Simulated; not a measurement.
Zinc-blende AgI (metastable phase), treated with r²SCAN (PAW).

Run with plane-wave cutoff 560 eV, 10×10×10 k mesh, Fermi–Dirac smearing 0.01 eV, no spin polarisation, scalar-relativistic PAW data made under PBE.

The volume scan:

| V (Å³/atom) | E − E_lowest (meV/atom) | P (GPa) |
|---|---|---|
| 33.422 | 13.21 | 2.119 |
| 34.133 | 5.61 | 1.321 |
| 34.845 | 1.34 | 0.618 |
| 35.556 | 0.00 | -0.002 |
| 36.267 | 1.25 | -0.548 |
| 36.978 | 4.77 | -1.030 |
| 37.689 | 10.30 | -1.455 |

Problem. Estimate the bulk modulus from the pressures at 34.845 and 36.267 Å³/atom, and compare it with a fit to all energies.

Solution. B = −V dP/dV. Between V = 34.845 and 36.267 Å³/atom, dP/dV = (-0.548 − (0.618))/(36.267 − 34.845) = -0.820 GPa per Å³/atom; at the midpoint 35.556 Å³/atom this gives B ≈ 29.2 GPa. The third-order Birch–Murnaghan fit gives V0 = 35.554 Å³/atom, B0 = 29.1 GPa, B′ = 5.3, which lies within 1 % of that estimate.

Measured, for comparison: equilibrium volume per atom 34.31 Å³/atom (temperature not stated, no zero-point or thermal correction; as tabulated in Jana et al. (2018), arXiv:1803.03840). Computed less measured: equilibrium volume per atom +3.6 %.

Spin–orbit coupling is not included.

The computed numbers hold no vibrational or temperature effects.
